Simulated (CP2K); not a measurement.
**C4H4 (1-buten-3-yne): BLYP-D3(BJ)/DZVP-MOLOPT-SR-GTH (core potential)**

What is the vertical ionisation energy of C4H4 (1-buten-3-yne) at BLYP-D3(BJ)/DZVP-MOLOPT-SR-GTH (core potential)? 

The calculation is run with CP2K 2026.2.

**What was measured.**

From NIST CCCBDB, for the gas: dipole moment 0.22 D.

The runs below are set against these values where they give the same quantity.

## Step 1: The molecule

C4H4 has 8 atoms, charge 0, and is taken as a singlet. SMILES: `C#CC=C`. Geometry: relaxed at PBE0-D4/def2-TZVP.

Bond lengths: C1–C2 1.203 Å, C2–C3 1.418 Å, C3–C4 1.332 Å, C1–H5 1.064 Å, C3–H6 1.087 Å, C4–H7 1.083 Å, C4–H8 1.083 Å. Angles: C1–C2–C3 178.4°, C2–C3–C4 124.2°, C2–C1–H5 179.5°, C2–C3–H6 116.0°, C4–C3–H6 119.8°, C3–C4–H7 120.7°, C3–C4–H8 121.4°, H7–C4–H8 117.8°.

## Step 2: A single-point energy at BLYP-D3(BJ)/DZVP-MOLOPT-SR-GTH (core potential)

The input, mol.inp:

```
&FORCE_EVAL
 METHOD QUICKSTEP
 &DFT
  BASIS_SET_FILE_NAME BASIS_MOLOPT
  POTENTIAL_FILE_NAME GTH_POTENTIALS
  &QS
   METHOD GPW
   EPS_DEFAULT 1.0E-10
  &END
  &MGRID
   CUTOFF 400
   REL_CUTOFF 50
   NGRIDS 4
  &END
  &POISSON
   PERIODIC NONE
   POISSON_SOLVER MULTIPOLE
  &END
  &SCF
   SCF_GUESS ATOMIC
   EPS_SCF 1.0E-06
   MAX_SCF 150
   ADDED_MOS 10
   &DIAGONALIZATION
    ALGORITHM STANDARD
   &END
   &MIXING
    METHOD PULAY_MIXING
    ALPHA 0.4
    NBUFFER 4
   &END
  &END
  &XC
   &XC_FUNCTIONAL BLYP
   &END
   &VDW_POTENTIAL
    POTENTIAL_TYPE PAIR_POTENTIAL
    &PAIR_POTENTIAL
     TYPE DFTD3(BJ)
     PARAMETER_FILE_NAME dftd3.dat
     REFERENCE_FUNCTIONAL BLYP
     R_CUTOFF 15
    &END
   &END
  &END
  &PRINT
   &MOMENTS
    PERIODIC F
    REFERENCE COM
    MAX_MOMENT 1
   &END
   &MO ON
    ENERGIES T
    OCCUPATION_NUMBERS T
    NDIGITS 6
    &EACH
     QS_SCF 0
    &END
    ADD_LAST NUMERIC
   &END
   &HIRSHFELD OFF
   &END
  &END
 &END
 &SUBSYS
  &CELL
   ABC 10.1 11.2 9.4
   PERIODIC NONE
  &END
  &COORD
   C      4.147365     7.029240     4.019715
   C      4.894415     6.285040     4.598955
   C      5.796085     5.439060     5.292985
   C      5.686405     4.112780     5.347985
   H      3.481505     7.680230     3.504675
   H      6.618495     5.934780     5.802365
   H      6.408395     3.519770     5.895325
   H      4.877535     3.591430     4.850445
  &END
  &KIND C
   BASIS_SET DZVP-MOLOPT-SR-GTH-q4
   POTENTIAL GTH-BLYP-q4
  &END
  &KIND H
   BASIS_SET DZVP-MOLOPT-SR-GTH-q1
   POTENTIAL GTH-BLYP-q1
  &END
 &END
&END

&GLOBAL
 PROJECT_NAME mol
 RUN_TYPE ENERGY
 PRINT_LEVEL MEDIUM
&END
```

Started as:

```bash
OMP_NUM_THREADS=1 cp2k.psmp -i mol.inp -o mol.out
```

What it wrote:

```text
CP2K| version string:                                       CP2K version 2026.2
[...]
 GLOBAL| Method name                                                        CP2K
[...]
 GLOBAL| Run type                                                         ENERGY
[...]
 DFT| Spin restricted Kohn-Sham (RKS) calculation                            RKS
 DFT| Multiplicity                                                             1
[...]
 DFT| Charge                                                                   0
[...]
 FUNCTIONAL| BECKE88:
 FUNCTIONAL| LYP:
[...]
 QS| Method:                                                                 GPW
[...]
 QS| Density cutoff [a.u.]:                                                200.0
[...]
 QS| Relative density cutoff [a.u.]:                                        25.0
[...]
                             - Atoms:                                          8
[...]
                             - Spherical basis functions:                     72
[...]
 Number of electrons:                                                         20
[...]
     1 NoMix/Diag. 0.40E+00    1.0     0.90007985       -23.9835877957 -2.40E+01
[...]
    27 Pulay/Diag. 0.40E+00    1.2     0.00000050       -24.9492756891 -1.36E-06
  *** SCF run converged in    27 steps ***
[...]
  Overlap energy of the core charge distribution:               0.00001663525109
  Self energy of the core charge distribution:                -59.04585206642697
  Core Hamiltonian energy:                                     18.68770763588192
  Hartree energy:                                              23.63458212677989
  Exchange-correlation energy:                                 -8.21543417166321
  Dispersion energy:                                           -0.01029584891312
  Total energy:                                               -24.94927568909041
[...]
                     Mulliken Population Analysis
 #  Atom  Element  Kind  Atomic population                           Net charge
       1     C        1          4.010383                             -0.010383
       2     C        1          3.978533                              0.021467
       3     C        1          4.089147                             -0.089147
       4     C        1          4.078265                             -0.078265
       5     H        2          0.986973                              0.013027
       6     H        2          0.948460                              0.051540
       7     H        2          0.953766                              0.046234
       8     H        2          0.954473                              0.045527
 # Total charge                             20.000000                  0.000000
[...]
  Dipole moment [Debye]
    X=  0.1242931E+00 Y= -0.2841207E+00 Z=  0.1120365E+00  Total=      0.3297355
 ENERGY| Total FORCE_EVAL ( QS ) energy [hartree]            -24.949275689090410
[...]
```

Wall time 35 s (1 thread of Arm Neoverse V1, shared host); peak memory 1.2 GiB.

## Step 3: The doublet cation, same level

The input, mol.inp:

```
&GLOBAL
    PROJECT mol
    RUN_TYPE ENERGY
    PRINT_LEVEL MEDIUM
&END GLOBAL

&FORCE_EVAL
    METHOD QUICKSTEP
    &DFT
        BASIS_SET_FILE_NAME BASIS_MOLOPT
        POTENTIAL_FILE_NAME GTH_POTENTIALS
        CHARGE 1
        MULTIPLICITY 2
        LSD T
        &QS
            METHOD GPW
            EPS_DEFAULT 1.0E-10
        &END QS
        &MGRID
            CUTOFF 400
            REL_CUTOFF 50
            NGRIDS 4
        &END MGRID
        &POISSON
            PERIODIC NONE
            POISSON_SOLVER MULTIPOLE
        &END POISSON
        &SCF
            SCF_GUESS ATOMIC
            EPS_SCF 1.0E-06
            MAX_SCF 40
            &OT
                MINIMIZER DIIS
                PRECONDITIONER FULL_ALL
            &END OT
            &OUTER_SCF
                EPS_SCF 1.0E-06
                MAX_SCF 10
            &END OUTER_SCF
        &END SCF
        &XC
            &XC_FUNCTIONAL BLYP
            &END XC_FUNCTIONAL
            &VDW_POTENTIAL
                POTENTIAL_TYPE PAIR_POTENTIAL
                &PAIR_POTENTIAL
                    TYPE DFTD3(BJ)
                    PARAMETER_FILE_NAME dftd3.dat
                    REFERENCE_FUNCTIONAL BLYP
                    R_CUTOFF 15
                &END PAIR_POTENTIAL
            &END VDW_POTENTIAL
        &END XC
        &PRINT
            &MOMENTS
                PERIODIC F
                REFERENCE COM
                MAX_MOMENT 1
            &END MOMENTS
            &MO_CUBES
                NLUMO 5
                NHOMO -1
                WRITE_CUBE F
            &END MO_CUBES
            &HIRSHFELD OFF
            &END HIRSHFELD
        &END PRINT
    &END DFT
    &SUBSYS
        &CELL
            ABC 10.1 11.2 9.4
            PERIODIC NONE
        &END CELL
        &COORD
            UNIT bohr
            C     -2.0624660     2.9861452    -1.6900577
            C     -0.6507461     1.5798110    -0.5954527
            C      1.0531633    -0.0188595     0.7160739
            C      0.8458981    -2.5251654     0.8200089
            H     -3.3207590     4.2163380    -2.6633422
            H      2.6072929     0.9179156     1.6786626
            H      2.2102615    -3.6457919     1.8543316
            H     -0.6826447    -3.5103741    -0.1202055
        &END COORD
        &TOPOLOGY
            &CENTER_COORDINATES
            &END CENTER_COORDINATES
        &END TOPOLOGY
        &KIND C
            BASIS_SET DZVP-MOLOPT-SR-GTH-q4
            POTENTIAL GTH-BLYP-q4
        &END KIND
        &KIND H
            BASIS_SET DZVP-MOLOPT-SR-GTH-q1
            POTENTIAL GTH-BLYP-q1
        &END KIND
    &END SUBSYS
&END FORCE_EVAL
```

Started as:

```bash
OMP_NUM_THREADS=1 cp2k.psmp -i mol.inp > mol.out 2>&1
```

What it wrote:

```text
CP2K| version string:                                       CP2K version 2026.2
[...]
 GLOBAL| Method name                                                        CP2K
[...]
 GLOBAL| Run type                                                         ENERGY
[...]
 DFT| Spin unrestricted (spin-polarized) Kohn-Sham calculation               UKS
 DFT| Multiplicity                                                             2
[...]
 DFT| Charge                                                                   1
[...]
 FUNCTIONAL| BECKE88:
 FUNCTIONAL| LYP:
[...]
 QS| Method:                                                                 GPW
[...]
 QS| Density cutoff [a.u.]:                                                200.0
[...]
 QS| Relative density cutoff [a.u.]:                                        25.0
[...]
                             - Atoms:                                          8
[...]
                             - Spherical basis functions:                     72
[...]
 Number of electrons:                                                         10
[...]
     1 OT DIIS     0.15E+00    2.1     0.10567726       -22.2390569222 -2.22E+01
[...]
    11 OT DIIS     0.15E+00    2.2     0.00000041       -24.6188074031 -4.47E-10
  *** SCF run converged in    11 steps ***
[...]
  Overlap energy of the core charge distribution:               0.00001663524922
  Self energy of the core charge distribution:                -59.04585206642697
  Core Hamiltonian energy:                                     18.35611098513827
  Hartree energy:                                              23.97994555436523
  Exchange-correlation energy:                                 -7.89873266240235
  Dispersion energy:                                           -0.01029584897398
  Total energy:                                               -24.61880740305059
[...]
                     Mulliken Population Analysis
 #  Atom  Element  Kind  Atomic population (alpha,beta) Net charge  Spin moment
       1     C        1         2.087435     1.675579     0.236986     0.411856
       2     C        1         1.954816     1.859204     0.185980     0.095612
       3     C        1         2.028613     1.906911     0.064476     0.121701
       4     C        1         2.122910     1.719151     0.157939     0.403759
       5     H        2         0.460838     0.469392     0.069769    -0.008554
       6     H        2         0.449220     0.453799     0.096981    -0.004579
       7     H        2         0.446325     0.456072     0.097603    -0.009748
       8     H        2         0.449843     0.459890     0.090267    -0.010047
 # Total charge and spin       10.000000     9.000000     1.000000     1.000000
[...]
  Dipole moment [Debye]
    X= -0.1192624E+00 Y= -0.4912546E+00 Z= -0.3365493E-01  Total=      0.5066432
[...]
 HOMO - LUMO gap [eV] :    1.217371
 ENERGY| Total FORCE_EVAL ( QS ) energy [hartree]            -24.618807403050585
[...]
```

Run time: 2 min. Hardware: 1 thread of Arm Neoverse V1, shared host; peak memory 1.1 GiB.

## Step 4: What came out

Level: BLYP-D3(BJ)/DZVP-MOLOPT-SR-GTH (core potential).

| quantity | value |
| --- | --- |
| singlet C4H4: total energy | -24.94928 Eh |
| singlet C4H4: dipole moment | 0.33 D |
| singlet C4H4: HOMO energy | -5.72 eV |
| singlet C4H4: LUMO energy | -1.48 eV |
| singlet C4H4: HOMO–LUMO gap | 4.24 eV |
| singlet C4H4: dispersion energy | -27.03 kJ/mol |
| doublet cation: total energy | -24.61881 Eh |
| doublet cation: HOMO energy (highest over α and β) | -13.44 eV |
| doublet cation: LUMO energy (lowest over α and β) | -12.26 eV |
| doublet cation: dispersion energy | -27.03 kJ/mol |
| doublet cation: ⟨S²⟩ | 0.757 |
| vertical ionisation energy (to the doublet cation) | 8.993 eV |

**Reading.** The vertical ionisation energy comes to 8.99 eV (868 kJ/mol). −ε(HOMO) before ionisation, 5.72 eV, is 3.27 eV below this ionisation energy. At BLYP-D3(BJ)/DZVP-MOLOPT-SR-GTH: Experiment gives 0.22 D for the dipole moment (NIST CCCBDB), so the computed value is 0.11 D (50 %) too high.
